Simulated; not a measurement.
# Si₂ (singlet): wave-function methods side by side at distance Si1–Si2 = 5.036 Å, 6-31G, part 2 of 4

Gaussian basis; 6-31G, core rule «outside noble gas», up to 10 orbitals frozen. Earlier steps stand in the parts before.

**10. CCSDTQ on UHF**

in.yaml

```yaml
crystal:
  periodic: [false, false, false]
  atoms:
    - {symbol: Si, position_ang: [0.000000, 0.000000, 0.000000]}
    - {symbol: Si, position_ang: [0.000000, 0.000000, 5.036000]}
basis:
  gaussian: {orbitals: 6-31G}
magnetization: {spin_polarized: true, initial_magnetization: 0}
correlation: {method: ccsdtq, electrons: outside_noble_gas}
```

Run with:

```sh
$ dft run in.yaml --threads 1 --pin off --events-out ev --progress --plain --max-ram 2393MiB
```

What it wrote:

```text
Functional definition: HF
  name "HF"
  cite "Fock, Z. Phys. 61, 126 (1930) doi:10.1007/BF01340294"
  parent pbe
  exchange = exact_x
  correlation = 0
480 factors; integrals over basis functions are off by at most 5.0e-8 eV
mean field evaluation 1: about -15712.6126 eV, gradient 1.7e0 eV
mean field evaluation 2: about -15712.6123 eV, gradient 1.7e0 eV
mean field evaluation 4: about -15712.6697 eV, gradient 1.2e-1 eV
mean field evaluation 8: about -15712.6701 eV, gradient 3.9e-3 eV
mean field evaluation 16: about -15712.6700 eV, gradient 2.0e-6 eV
mean field evaluation 32: about -15718.8598 eV, gradient 5.8e-1 eV
mean field evaluation 64: about -15717.7720 eV, gradient 6.5e-1 eV
mean field evaluation 96: about -15717.7810 eV, gradient 2.0e-2 eV
mean field evaluation 128: about -15718.8423 eV, gradient 5.3e-1 eV
mean field evaluation 160: about -15717.7285 eV, gradient 2.2e-2 eV
mean field evaluation 192: about -15717.7297 eV, gradient 9.5e-1 eV
mean field evaluation 224: about -15717.7355 eV, gradient 7.5e-2 eV
mean field evaluation 256: about -15718.8604 eV, gradient 8.5e-2 eV
mean field evaluation 288: about -15718.8606 eV, gradient 7.2e-3 eV
mean field evaluation 320: about -15718.8447 eV, gradient 6.3e-6 eV
mean field evaluation 352: about -15718.8394 eV, gradient 5.4e-2 eV
mean field evaluation 384: about -15718.8447 eV, gradient 3.3e-4 eV
mean field evaluation 416: about -15717.7329 eV, gradient 1.1e-6 eV
mean field evaluation 448: about -15718.8606 eV, gradient 3.0e-3 eV
mean field evaluation 480: about -15718.8626 eV, gradient 1.1e-1 eV
mean field evaluation 512: about -15718.8381 eV, gradient 1.9e-2 eV
mean field evaluation 544: about -15717.7816 eV, gradient 9.7e-4 eV
mean field evaluation 576: about -15717.7807 eV, gradient 1.3e-2 eV
mean field evaluation 608: about -15717.6597 eV, gradient 2.2e0 eV
mean field evaluation 640: about -15717.7794 eV, gradient 2.3e-1 eV
mean field evaluation 672: about -15717.7340 eV, gradient 2.2e-1 eV
mean field evaluation 704: about -15717.7286 eV, gradient 5.2e-4 eV
mean field evaluation 736: about -15716.7165 eV, gradient 3.5e-1 eV
mean field evaluation 768: about -15716.6621 eV, gradient 1.5e-2 eV
mean field evaluation 800: about -15715.6996 eV, gradient 1.4e-2 eV
mean field evaluation 832: about -15717.7286 eV, gradient 1.8e-4 eV
mean field evaluation 864: about -15715.6026 eV, gradient 1.3e0 eV
mean field evaluation 896: about -15715.4832 eV, gradient 2.9e-2 eV
mean field evaluation 928: about -15715.1033 eV, gradient 9.5e-2 eV
mean field evaluation 960: about -15714.8762 eV, gradient 6.7e-4 eV
mean field evaluation 992: about -15714.7021 eV, gradient 4.6e-2 eV
mean field evaluation 1024: about -15717.7319 eV, gradient 1.8e-2 eV
mean field evaluation 1056: about -15717.7315 eV, gradient 9.2e-2 eV
mean field evaluation 1088: about -15715.8067 eV, gradient 3.1e-3 eV
mean field evaluation 1120: about -15715.5771 eV, gradient 9.3e-4 eV
mean field evaluation 1152: about -15714.8766 eV, gradient 2.7e-2 eV
mean field evaluation 1184: about -15714.5872 eV, gradient 3.2e-1 eV
mean field evaluation 1216: about -15717.7275 eV, gradient 1.8e-2 eV
mean field evaluation 1248: about -15717.6548 eV, gradient 1.8e0 eV
mean field evaluation 1280: about -15717.7286 eV, gradient 5.8e-4 eV
mean field evaluation 1312: about -15716.6534 eV, gradient 3.8e-2 eV
mean field evaluation 1344: about -15715.4784 eV, gradient 3.0e-1 eV
mean field evaluation 1376: about -15715.1989 eV, gradient 8.6e-1 eV
mean field evaluation 1408: about -15715.8067 eV, gradient 2.1e-4 eV
mean field evaluation 1440: about -15715.8079 eV, gradient 2.6e-1 eV
mean field evaluation 1472: about -15715.5771 eV, gradient 7.1e-3 eV
mean field evaluation 1504: about -15714.7003 eV, gradient 2.9e-1 eV
mean field evaluation 1536: about -15716.7202 eV, gradient 1.7e-4 eV
mean field evaluation 1568: about -15714.6933 eV, gradient 2.2e-2 eV
mean field evaluation 1600: about -15715.9184 eV, gradient 3.3e0 eV
mean field evaluation 1632: about -15717.7319 eV, gradient 1.1e-1 eV
mean field evaluation 1664: about -15716.0250 eV, gradient 6.5e-3 eV
mean field evaluation 1696: about -15715.8067 eV, gradient 2.2e-2 eV
mean field evaluation 1728: about -15715.6379 eV, gradient 5.9e-1 eV
mean field evaluation 1760: about -15715.5794 eV, gradient 1.9e-1 eV
mean field evaluation 1792: about -15715.3406 eV, gradient 5.2e-4 eV
mean field evaluation 1824: about -15715.6531 eV, gradient 1.7e-1 eV
mean field evaluation 1856: about -15715.1028 eV, gradient 1.2e-1 eV
mean field evaluation 1888: about -15715.3406 eV, gradient 5.3e-4 eV
mean field evaluation 1920: about -15716.6635 eV, gradient 2.5e-3 eV
mean field evaluation 1952: about -15718.8606 eV, gradient 5.0e-3 eV
mean field evaluation 1984: about -15718.8606 eV, gradient 5.8e-4 eV
mean field evaluation 2016: about -15718.8395 eV, gradient 1.0e-2 eV
mean field evaluation 2048: about -15717.7816 eV, gradient 1.2e-2 eV
mean field evaluation 2080: about -15717.7361 eV, gradient 4.5e-3 eV
mean field evaluation 2112: about -15717.7807 eV, gradient 3.6e-3 eV
mean field evaluation 2144: about -15717.7607 eV, gradient 5.0e-2 eV
mean field evaluation 2176: about -15717.7154 eV, gradient 8.0e-1 eV
mean field evaluation 2208: about -15716.7202 eV, gradient 3.3e-3 eV
mean field evaluation 2240: about -15715.6087 eV, gradient 1.1e-1 eV
mean field evaluation 2272: about -15718.8218 eV, gradient 6.3e-2 eV
mean field evaluation 2304: about -15718.8381 eV, gradient 1.7e-2 eV
mean field evaluation 2336: about -15718.8170 eV, gradient 5.4e-1 eV
mean field evaluation 2368: about -15717.7813 eV, gradient 6.2e-2 eV
mean field evaluation 2400: about -15717.7349 eV, gradient 6.5e-2 eV
mean field evaluation 2432: about -15717.7795 eV, gradient 2.2e-1 eV
mean field evaluation 2464: about -15717.7816 eV, gradient 7.6e-4 eV
mean field evaluation 2496: about -15717.7349 eV, gradient 1.5e-3 eV
mean field evaluation 2528: about -15716.7037 eV, gradient 4.8e-2 eV
mean field evaluation 2560: about -15715.6996 eV, gradient 1.1e-3 eV
mean field evaluation 2592: about -15718.8382 eV, gradient 1.6e-6 eV
mean field evaluation 2624: about -15716.0250 eV, gradient 8.7e-4 eV
mean field -15718.86058141 eV, -577.6574717404 hartree, gradient 1.2e-10 eV, S^2 1.999806; 45 other end points of the search recorded, 0 dependent functions left out
determinant -15718.86058141 eV, -577.6574717404 hartree, with singles and doubles -15720.14515153 eV, -577.7046788217 hartree
determinant -15718.85811916 eV, -577.6573812544 hartree, with singles and doubles -15720.14376402 eV, -577.7046278317 hartree
determinant -15718.84470715 eV, -577.6568883723 hartree, with singles and doubles -15720.13119220 eV, -577.7041658256 hartree
determinant -15718.83815507 eV, -577.6566475875 hartree, with singles and doubles -15720.12441446 eV, -577.7039167483 hartree
determinant -15718.82189236 eV, -577.6560499441 hartree, with singles and doubles -15720.10330559 eV, -577.7031410117 hartree
determinant -15717.78155525 eV, -577.6178182603 hartree, with singles and doubles -15719.83846669 eV, -577.6934083617 hartree
determinant -15717.78069875 eV, -577.6177867848 hartree, with singles and doubles -15719.79220915 eV, -577.6917084283 hartree
determinant -15717.77628452 eV, -577.6176245648 hartree, with singles and doubles -15720.01745278 eV, -577.6999859790 hartree
determinant -15717.76835118 eV, -577.6173330198 hartree, with singles and doubles -15719.83913008 eV, -577.6934327406 hartree
determinant -15717.76154096 eV, -577.6170827488 hartree, with singles and doubles -15719.80397852 eV, -577.6921409446 hartree
determinant -15717.73611600 eV, -577.6161483986 hartree, with singles and doubles -15719.74644120 eV, -577.6900264872 hartree
determinant -15717.73492913 eV, -577.6161047821 hartree, with singles and doubles -15719.73960476 eV, -577.6897752526 hartree
determinant -15717.73285677 eV, -577.6160286243 hartree, with singles and doubles -15719.73244006 eV, -577.6895119548 hartree
determinant -15717.72855281 eV, -577.6158704566 hartree, with singles and doubles -15719.74575471 eV, -577.6900012592 hartree
determinant -15716.76600239 eV, -577.5804973812 hartree, with singles and doubles -15718.89082096 eV, -577.6585830236 hartree
determinant -15716.72019210 eV, -577.5788138840 hartree, with singles and doubles -15718.86467872 eV, -577.6576223138 hartree
determinant -15716.70493234 eV, -577.5782530983 hartree, with singles and doubles -15718.77624995 eV, -577.6543726165 hartree
determinant -15716.66349227 eV, -577.5767302039 hartree, with singles and doubles -15718.76984085 eV, -577.6541370863 hartree
determinant -15716.65343866 eV, -577.5763607404 hartree, with singles and doubles -15718.78748096 eV, -577.6547853484 hartree
determinant -15716.02495213 eV, -577.5532642866 hartree, with singles and doubles -15718.88087268 eV, -577.6582174307 hartree
determinant -15715.80672029 eV, -577.5452444142 hartree, with singles and doubles -15718.46067123 eV, -577.6427753124 hartree
determinant -15715.69958726 eV, -577.5413073479 hartree, with singles and doubles -15717.91924643 eV, -577.6228783179 hartree
determinant -15715.65104107 eV, -577.5395233084 hartree, with singles and doubles -15718.32833635 eV, -577.6379120952 hartree
determinant -15715.60934157 eV, -577.5379908801 hartree, with singles and doubles -15717.88824033 eV, -577.6217388650 hartree
determinant -15715.57707253 eV, -577.5368050149 hartree, with singles and doubles -15717.84663127 eV, -577.6202097602 hartree
determinant -15713.17730728 eV, -577.4486152684 hartree, with singles and doubles -15717.69789888 eV, -577.6147439457 hartree
determinant -15718.86058141 eV, -577.6574717404 hartree, with singles and doubles -15720.14541429 eV, -577.7046884780 hartree
determinant -15718.85811916 eV, -577.6573812544 hartree, with singles and doubles -15720.14432073 eV, -577.7046482904 hartree
determinant -15718.84470715 eV, -577.6568883723 hartree, with singles and doubles -15720.13241791 eV, -577.7042108698 hartree
determinant -15718.83815507 eV, -577.6566475875 hartree, with singles and doubles -15720.12601992 eV, -577.7039757478 hartree
determinant -15718.82189236 eV, -577.6560499441 hartree, with singles and doubles -15720.10432929 eV, -577.7031786321 hartree
determinant -15717.78155525 eV, -577.6178182603 hartree, with singles and doubles -15719.96031809 eV, -577.6978863181 hartree
determinant -15717.78069875 eV, -577.6177867848 hartree, with singles and doubles -15719.96086376 eV, -577.6979063711 hartree
determinant -15717.77628452 eV, -577.6176245648 hartree, with singles and doubles -15719.95433692 eV, -577.6976665141 hartree
determinant -15717.76835118 eV, -577.6173330198 hartree, with singles and doubles -15719.95708236 eV, -577.6977674073 hartree
determinant -15717.76154096 eV, -577.6170827488 hartree, with singles and doubles -15719.95259764 eV, -577.6976025969 hartree
determinant -15717.73611600 eV, -577.6161483986 hartree, with singles and doubles -15719.95271202 eV, -577.6976068002 hartree
determinant -15717.73492913 eV, -577.6161047821 hartree, with singles and doubles -15719.91915649 eV, -577.6963736570 hartree
determinant -15717.73285677 eV, -577.6160286243 hartree, with singles and doubles -15719.91999930 eV, -577.6964046298 hartree
determinant -15717.72855281 eV, -577.6158704566 hartree, with singles and doubles -15719.94733847 eV, -577.6974093258 hartree
determinant -15715.87615431 eV, -577.5477960673 hartree, with singles and doubles -15719.23163456 eV, -577.6711076922 hartree
determinant -15715.47894148 eV, -577.5331987652 hartree, with singles and doubles -15717.82921486 eV, -577.6195697189 hartree
determinant -15712.67002184 eV, -577.4299728725 hartree, with singles and doubles -15717.95094099 eV, -577.6240430715 hartree
10 core orbitals not correlated: weight in the atoms' cores, before any rotation towards them, 1.000 or more for the frozen orbitals, at most 0.000 for the correlated occupied ones
[... 1 line left out ...]
second order -0.79832235 eV of doubles, -0.00000000 eV of singles
[... 322 lines left out ...]
the amplitudes didn't converge, or were refused; trying again from the screening CCSD amplitudes
[... 317 lines left out ...]
Error: not converged in 300 cycles: update norm 1.489e-3, energy change -5.312e-6 eV, smallest ratio of the change in the update to the step in singles and doubles: 5.2e-4
```

Wall time 5 min (1 thread of Arm Neoverse V1, shared host).

The run did not converge; it gives no energy for the table.

(Continued in part 3 of 4.)
